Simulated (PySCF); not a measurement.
# H2O (water) at 6 levels

We compute a comparison of 6 runs (HF/STO-3G, HF/3-21G, B3LYP/6-31G*, B2PLYP/aug-cc-pVTZ, M06-L/aug-cc-pVTZ, SCS-MP2/aug-cc-pVTZ) of H2O (water). 

The results are computed with PySCF 2.14.0.

2 further runs of the same task are left out: 1 that didn't finish, 1 set aside as unsound or not needed. Runs told in other sessions of the task aren't counted.

**Experimental background.**

The water molecule has been measured as vapour, isolated in solid neon, and enclosed singly in $\mathrm{C_{60}}$, where the cage alters its properties.

Infrared absorption of solid $\mathrm{H_2O@C_{60}}$ at 5 K puts the bending fundamental $\nu_2$ at $1569.2\ \mathrm{cm^{-1}}$ for ortho and $1571.0\ \mathrm{cm^{-1}}$ for para water, and the symmetric stretch $\nu_1$ at $3573.2$ and $3573.7\ \mathrm{cm^{-1}}$ respectively [2]. The antisymmetric stretch $\nu_3$, an average of two rovibrational lines, is $3659.6\ \mathrm{cm^{-1}}$ [2]. Combination bands lie at $5205.2$ ($\nu_2+\nu_3$), $6716.6$ ($2\nu_2+\nu_3$, 10 K) and $7065.8\ \mathrm{cm^{-1}}$ ($\nu_1+\nu_3$) [2]. The overtones $2\nu_2$, $3105.5\ \mathrm{cm^{-1}}$ at 10 K, and $2\nu_1$, $7027.0\ \mathrm{cm^{-1}}$, are estimates from para lines less their rotational energy [2]. Relative to free water, the cage lowers the bend and its overtone by 1.6% and the other frequencies by about 2.4% [2]. In solid neon at 6.5 K, a water band in the bending region appears at $1595.9\ \mathrm{cm^{-1}}$ [3]. Anharmonicity places the fundamentals of free water below its harmonic wavenumbers, by roughly $180\ \mathrm{cm^{-1}}$ for the stretches and $50\ \mathrm{cm^{-1}}$ for the bend, and the cage shift is additional.

The caged molecule also absorbs at $110\ \mathrm{cm^{-1}}$ through quantised motion of its centre of mass [2]. Fitted ground-state rotational constants, which absorb translation–rotation coupling, are $A=24.15\pm0.17$, $B=15.3\pm0.8$ and $C=8.48\pm0.07\ \mathrm{cm^{-1}}$ [2]. The dipole moment is $0.50\pm0.05$ D from infrared intensities, against $0.51\pm0.05$ D from earlier dielectric measurements [2]. Both are about a quarter of the free-molecule value, a reduction ascribed to the opposing dipole induced in the cage [2].

For $\mathrm{H_2{}^{17}O}$ vapour at 0.1–0.3 Pa, Lamb-dip spectroscopy gives $216698971.73\pm0.02$ MHz for the $1_{11}\leftarrow0_{00}$ line of the $(200)\leftarrow(000)$ overtone, with hyperfine structure removed [4]. This is a single rovibrational line, not the band origin. The $^{17}\mathrm{O}$ quadrupole coupling constants in the excited (200) state are $\chi_{aa}=-8.86\pm0.09$ and $\chi_{bb}=-1.86\pm0.14$ MHz, with $3\sigma$ uncertainties [4].

Electron impact gives an appearance energy of $12.6\pm0.5$ eV for $\mathrm{H_2O^+}$, measured on residual water from a copper carboxylate sample [5]. Emission from excited $\mathrm{H_2O^+}$ in high bending levels begins at $15.8\pm0.3$ eV, compared with an earlier $15.0\pm0.5$ eV [1]; these are not lowest ionisation energies.

Dissociation to $\mathrm{OH}(A\,^2\Sigma^+)$ has an emission threshold of $9.4\pm0.3$ eV, just above the thermochemical minimum, while an earlier measurement gave $9.0\pm0.3$ eV [1]. The two agree within their uncertainties. Balmer-$\alpha$ emission from the hydrogen fragment starts at $17.74\pm0.3$ eV, and emission from $\mathrm{OH^+}(A\,^3\Pi)$ at about $23.0\pm0.3$ eV [1]. The latter exceeds its thermochemical minimum by more than 1 eV, so it is better read as an onset of detectable emission than as a reaction energy.

Sources

[1] "Diagnostics of collisions between electrons and water molecules in near-ultraviolet and visible wavelengths" (2019, arXiv:1909.08878)
[2] "Infrared spectroscopy of endohedral water in C$_{60}$" (2021, arXiv:2102.06389)
[3] "Separate silicate and carbonaceous solids formed from mixed atomic and molecular species diffusing in neon ice" (2020, arXiv:2002.10728)
[4] "Hyperfine-Resolved Near-Infrared Spectra of H217O" (2021, doi:10.1021/acs.jpca.1c05681)
[5] "Electron interaction with copper(II) carboxylate compounds" (2018, doi:10.3762/bjnano.9.38)

The runs below aren't set against these values.

### 1 The molecule

H2O: 3 atoms, total charge 0, spin state singlet. As SMILES, `O`. Geometry: relaxed at PBE0-D4/def2-TZVP.

Bond lengths: O1–H2 0.960 Å, O1–H3 0.960 Å. Angles: H2–O1–H3 105.1°.

### 2 A single-point energy at HF/STO-3G (run 1)

calc.py reads:

```python
from pyscf import gto

system = gto.Mole()
system.atom = [
    ('O', (-0.302700, 0.200200, -0.140600)),
    ('H', (0.466500, 0.548400, 0.315300)),
    ('H', (-0.163800, -0.748600, -0.174700)),
]
system.verbose = 3
system.max_memory = 1860
system.basis = 'sto-3g'
system.charge = 0
system.spin = 0
system.build()

mf = system.RHF()
mf.conv_tol = 1e-10
mf.kernel()
if not mf.converged:
    mf = mf.newton().run(mf.mo_coeff, mf.mo_occ)

energy = mf.e_tot
print('E(%s) = %.9f' % ('HF', energy))
```

The run is started by

```bash
$ OMP_NUM_THREADS=1 python calc.py
```

The program printed:

```text
converged SCF energy = -74.9630719390765
E(HF) = -74.963071939
```

Run time: 0.58 s. Hardware: 1 thread of Arm Neoverse V2, shared host; peak memory 0.12 GiB.

### 3 The energy at HF/3-21G (run 2)

run.py reads:

```python
from pyscf import gto

mol = gto.M(
    atom='O -0.302700 0.200200 -0.140600; H 0.466500 0.548400 0.315300; H -0.163800 -0.748600 -0.174700',
    verbose=4,
    basis='3-21g',
    max_memory=1860,
    spin=0,
)

calc0 = mol.RHF()
calc0.conv_tol = 1e-10
calc0.kernel()
if not calc0.converged:
    calc0 = calc0.newton().run(calc0.mo_coeff, calc0.mo_occ)

e_tot = calc0.e_tot
print('E(%s) = %.9f' % ('HF', e_tot))
```

The run is started by

```bash
$ OMP_NUM_THREADS=1 python run.py
```

The program printed:

```text
PySCF version 2.14.0

[INPUT] num. atoms = 3
[INPUT] num. electrons = 10
[INPUT] charge = 0
[INPUT] spin (= nelec alpha-beta = 2S) = 0
[INPUT] symmetry False subgroup None
[INPUT] Mole.unit = angstrom
[INPUT] Symbol           X                Y                Z      unit          X                Y                Z       unit  Magmom
[INPUT]  1 O     -0.302700000000   0.200200000000  -0.140600000000 AA   -0.572020097906   0.378323170138  -0.265695493114 Bohr   0.0
[INPUT]  2 H      0.466500000000   0.548400000000   0.315300000000 AA    0.881557237110   1.036325806711   0.595830647075 Bohr   0.0
[INPUT]  3 H     -0.163800000000  -0.748600000000  -0.174700000000 AA   -0.309537139204  -1.414648976849  -0.330135153962 Bohr   0.0

nuclear repulsion = 9.17130075880099
number of shells = 9
number of NR pGTOs = 21
number of NR cGTOs = 13
basis = 3-21g
ecp = {}

******** <class 'pyscf.scf.hf.RHF'> ********
method = RHF
initial guess = minao
damping factor = 0
level_shift factor = 0
DIIS = <class 'pyscf.scf.diis.CDIIS'>
diis_start_cycle = 1
diis_space = 8
diis_damp = 0
SCF conv_tol = 1e-10
SCF conv_tol_grad = None
SCF max_cycles = 50
direct_scf = True
direct_scf_tol = 1e-13
Set gradient conv threshold to 1e-05
Initial guess from minao.
init E= -75.3878925352114
  HOMO = -0.46129775174629  LUMO = 0.15434974016398  gap/eV = 16.75262
cycle= 1 E= -75.5479095098391  delta_E= -0.16  |g|= 0.434  |ddm|= 1.17
  HOMO = -0.392569305826001  LUMO = 0.270620599603401  gap/eV = 18.04632
cycle= 2 E= -75.5791338796481  delta_E= -0.0312  |g|= 0.21  |ddm|= 0.356
  HOMO = -0.477490240682942  LUMO = 0.257986392675682  gap/eV = 20.01334
cycle= 3 E= -75.5854269607697  delta_E= -0.00629  |g|= 0.0209  |ddm|= 0.105
  HOMO = -0.477323571854777  LUMO = 0.263551726448802  gap/eV = 20.16024
cycle= 4 E= -75.5855902416096  delta_E= -0.000163  |g|= 0.00389  |ddm|= 0.0212
  HOMO = -0.47904628882798  LUMO = 0.263185418487538  gap/eV = 20.19715
cycle= 5 E= -75.5855955018351  delta_E= -5.26e-06  |g|= 0.000391  |ddm|= 0.00434
  HOMO = -0.479193294131151  LUMO = 0.263130238174725  gap/eV = 20.19965
cycle= 6 E= -75.5855955815886  delta_E= -7.98e-08  |g|= 7.27e-05  |ddm|= 0.00063
  HOMO = -0.479188090725431  LUMO = 0.263123312505529  gap/eV = 20.19932
cycle= 7 E= -75.5855955858141  delta_E= -4.23e-09  |g|= 1.4e-05  |ddm|= 0.00019
  HOMO = -0.479182339115418  LUMO = 0.263123648255688  gap/eV = 20.19917
cycle= 8 E= -75.5855955859493  delta_E= -1.35e-10  |g|= 7.64e-07  |ddm|= 3.8e-05
  HOMO = -0.479182407212077  LUMO = 0.263123453476574  gap/eV = 20.19917
cycle= 9 E= -75.5855955859495  delta_E= -2.42e-13  |g|= 6.52e-08  |ddm|= 1.62e-06
  HOMO = -0.479182389903126  LUMO = 0.263123454412627  gap/eV = 20.19917
Extra cycle  E= -75.5855955859496  delta_E= -8.53e-14  |g|= 1.78e-08  |ddm|= 6.7e-08
converged SCF energy = -75.5855955859496
E(HF) = -75.585595586
```

Run time: 0.58 s. Hardware: 1 thread of Arm Neoverse V2, shared host; peak memory 0.12 GiB.

### 4 A single-point energy at B3LYP/6-31G(d) (spherical functions) (run 3)

calc.py reads:

```python
from pyscf import gto, dft

mol = gto.M(
    atom='''
O     -0.572020     0.378323    -0.265695
H      0.881557     1.036326     0.595831
H     -0.309537    -1.414649    -0.330135
''',
    unit='bohr',
    max_memory=1860,
    verbose=3,
    spin=0,
    basis='6-31g*',
)

mf = dft.RKS(mol)
mf.xc = 'b3lyp'
mf.grids.level = 5
mf.conv_tol = 1e-10
mf.kernel()
if not mf.converged:
    mf = mf.newton().run(mf.mo_coeff, mf.mo_occ)

etot = mf.e_tot
print(f'total energy: {etot:.8f} hartree')
```

The run is started by

```bash
$ OMP_NUM_THREADS=1 python calc.py
```

The program printed:

```text
converged SCF energy = -76.4068553436918
total energy: -76.40685534 hartree
```

Wall time 1.2 s (1 thread of Arm Neoverse V2, shared host); peak memory 0.17 GiB.

Runs 4 to 5 aren't shown in full; the table further down has their settings and results.

### 5 A single-point energy at SCS-MP2/aug-cc-pVTZ (run 6)

job.py reads:

```python
from pyscf import gto, mp

mol = gto.Mole()
mol.atom = [
    ('O', (-0.302700, 0.200200, -0.140600)),
    ('H', (0.466500, 0.548400, 0.315300)),
    ('H', (-0.163800, -0.748600, -0.174700)),
]
mol.verbose = 3
mol.max_memory = 1860
mol.basis = 'aug-cc-pvtz'
mol.spin = 0
mol.build()

hf = mol.RHF()
hf.conv_tol = 1e-10
hf.kernel()
if not hf.converged:
    hf = hf.newton().run(hf.mo_coeff, hf.mo_occ)

pt = mp.MP2(hf, frozen=1).run()
e_final = hf.e_tot + 1.2 * pt.e_corr_os + pt.e_corr_ss / 3
print('Final energy', e_final)
```

The run is started by

```bash
$ OMP_NUM_THREADS=1 python job.py
```

The program printed:

```text
converged SCF energy = -76.0604754939991
E(RMP2) = -76.328968319261  E_corr = -0.268492825261877
E(SCS-RMP2) = -76.3261881536941  E_corr = -0.265712659695038
Final energy -76.32618815369412
```

Wall time 1.3 s (1 thread of Arm Neoverse V2, shared host); peak memory 0.2 GiB.

### 6 Overview of the runs

```
run                               level  integration grid  frozen core orbitals  energy (Eh)  dipole moment (D) of the reference  HOMO energy (eV)  LUMO energy (eV)  wall time
  1                           HF/STO-3G                 –                     –   -74.963072                                1.72            -10.63             16.39     0.58 s
  2                            HF/3-21G                 –                     –   -75.585596                                2.43            -13.04              7.16     0.58 s
  3  B3LYP/6-31G* (spherical functions)                 5                     –   -76.406855                                2.07             -7.90              1.85      1.2 s
  4                  B2PLYP/aug-cc-pVTZ                 5                     1   -76.414608                                1.91            -10.91              0.05      4.5 s
  5                   M06-L/aug-cc-pVTZ                 5                     –   -76.444750                                1.79             -7.52             -0.57      9.9 s
  6                 SCS-MP2/aug-cc-pVTZ                 –                     1   -76.326188                                1.98            -13.88              0.80      1.3 s
```

### 7 Results

| quantity | value |
| --- | --- |
| run 6: total energy | -76.32619 Eh |
| run 6: dipole moment (Hartree–Fock density) | 1.98 D |
| run 6: HOMO energy (Hartree–Fock orbitals) | -13.88 eV |
| run 6: LUMO energy (Hartree–Fock orbitals) | 0.80 eV |
| run 6: HOMO–LUMO gap (Hartree–Fock orbitals) | 14.68 eV |
| run 6: correlation energy (1 core orbital frozen) | -265.7 mEh |

Over runs 1, 2, 3, 4, 5 the dipole moment (its size) runs from 1.72 D (HF/STO-3G) to 2.43 D (HF/3-21G). Over runs 1, 2, 3, 4, 5 the HOMO–LUMO gap runs from 6.95 eV (M06-L/aug-cc-pVTZ) to 27.02 eV (HF/STO-3G). The two ends differ in method and basis. Totals of different functionals can't be ranked against each other. In run 1 the basis is minimal, so the values are rough. All runs together took 18 s, the longest 9.9 s.
